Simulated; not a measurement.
Hf2Cu (MoSi2 or CaC2 type, I4/mmm), r²SCAN (plane waves, PAW), all energies at zero smearing, with the estimated change up to a 700 eV cutoff added, with one set of potentials and settings (totals compare only within such a set). Cell of 3 atoms (2 Hf, 1 Cu): -38097.826 eV.

| element | reference phase | E (eV/atom) |
|---|---|---|
| Hf | P6_3/mmc, 2 atoms in the cell | -15733.0631 |
| Cu | Fm-3m, 1 atoms in the cell | -6631.2396 |

Formation energy per atom, worked out: (-38097.826 − 2×(-15733.0631) − 1×(-6631.2396))/3 = -0.153 eV/atom (-15 kJ per mol of atoms), at 0 K, without zero-point energy or fitted corrections.

Measured, for comparison: ΔH_f (eV/atom) -0.16 [room temperature; 298 K; as given in Amanda Wang, Ryan Kingsbury, Matthew McDermott et al., Scientific Reports (2021), doi:10.1038/s41598-021-94550-5] against -0.15. The calculation is for a static lattice.

The first step of the workflow began from a Materials Project structure, measured or hypothetical; the Crystallography Open Database files this formula in space group No. 139, but the cells were not matched. Its standing as an ambient phase is unchecked. The cell was relaxed with r²SCAN under the symmetry of its start; its stability against distortions is not shown here. The run is not spin-polarised. The references are the lowest solids computed at this level, not always the standard phases. Spin–orbit coupling is left out wherever it is not named.

Potentials: the later of the program's two PAW sets.
